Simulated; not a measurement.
With DFT-PBE with PAW potentials, CuAu in the L1₀ or tetragonal B2 structure (P4/mmm) relaxes to a = 2.877 Å, c = 3.623 Å. Cu has 12 nearest neighbours from 2.72 Å (cuboctahedral); Au has 12 nearest neighbours from 2.72 Å (cuboctahedral). Its formation energy from the elements is -0.055 eV/atom, with no fitted shifts.

Electronic character: metallic (no gap). Gap from PBE with spin–orbit coupling: none (metallic).

The bulk modulus is 141 GPa.

Measured, for comparison: a (Å) 2.800 [temperature not stated; as given in Niraj K. Nepal, Santosh Adhikari, Jefferson E. Bates et al., Physical review. B. (2019), arXiv:1905.09348] against 2.877; c (Å) 3.670 [temperature not stated; as given in arXiv:1607.02532] against 3.623; ΔH_f (eV/atom) -0.09 [room temperature; 320 K; as given in Niraj K. Nepal, Santosh Adhikari, Jefferson E. Bates et al., Physical review. B. (2019), arXiv:1905.09348] against -0.06. The calculation is for a static lattice.

The PBE relaxation kept the symmetry of its start. The run is not spin-polarised. Axis ratios of metals converge slowly with the k-mesh, so a and c are less sure than the volume. The references are the lowest solids computed at this level, not always the standard phases. Spin–orbit coupling is left out wherever it is not named.

Potentials: the earlier of the program's two PAW sets.
